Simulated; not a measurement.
## In, first-principles data

In:
```
In
1.0
   -1.57541     1.57541     2.47318
    1.57541    -1.57541     2.47318
    1.57541     1.57541    -2.47318
In
1
Direct
  0.00000   0.00000   0.00000
```

Space group I4/mmm (No. 139), body-centred tetragonal; conventional cell a = b = 3.1508 Å, c = 4.9464 Å, α = β = γ = 90.00°.

Method: the unnamed program at the LDA level (PAW). Structure relaxed to zero pressure with the same functional. Other levels are named where they apply.

**Cell and energy**

```
Item                 Result
---------------  ----------
Volume per atom    24.55 Å³
Density          7.77 g/cm³
```

**Electronic structure**

```
Quantity                                                                    Result
------------------------------------  --------------------------------------------
Electronic character                                             metallic (no gap)
Density of states at the Fermi level  0.40 states/eV per atom (mean over ±0.08 eV)
```

**Mechanics**

```
Item                                                                                                         Value
--------------------------------------------  --------------------------------------------------------------------
Bulk modulus (Birch–Murnaghan fit)                                                                        49.8 GPa
Pressure derivative B′                                                                                         5.3
Elastic constants (relaxed ions, GPa)         C11 = 72.5, C12 = 34.7, C13 = 44.8, C33 = 58.1, C44 = 5.4, C66 = 9.2
Mechanical stability                                                        stable (all eigenvalues of C positive)
Hill bulk and shear moduli                                                                        50.2 and 8.4 GPa
Young's modulus                                                                                           23.8 GPa
Poisson's ratio                                                                                               0.42
Debye temperature from the elastic constants                                                                 121 K
```

Measured values beside these (the calculation is for a static lattice, so differences also hold thermal and zero-point effects unless the basis says static lattice):

```tsv
quantity	measured	LDA	basis and source
V (Å³/atom)	25.70	24.55	static lattice; 0 K; as given in K. Lejaeghere, V. Van Speybroeck, G. Van Oost et al., Critical reviews in solid state and materials sciences (2013), arXiv:1204.2733
B₀ (GPa)	44.7	49.8	static lattice; 0 K; as given in K. Lejaeghere, V. Van Speybroeck, G. Van Oost et al., Critical reviews in solid state and materials sciences (2013), arXiv:1204.2733
```

Symmetry was held in the LDA relaxation. As this level gives no gap, shear constants depend on the k-mesh and smearing (Fermi–Dirac, 0.1 eV here). Axis ratios of metals converge slowly with the k-mesh, so a and c are less sure than the volume. Scalar-relativistic: spin–orbit coupling is off unless named, which matters more the heavier the elements.

Potentials: the later of the program's two PAW sets.
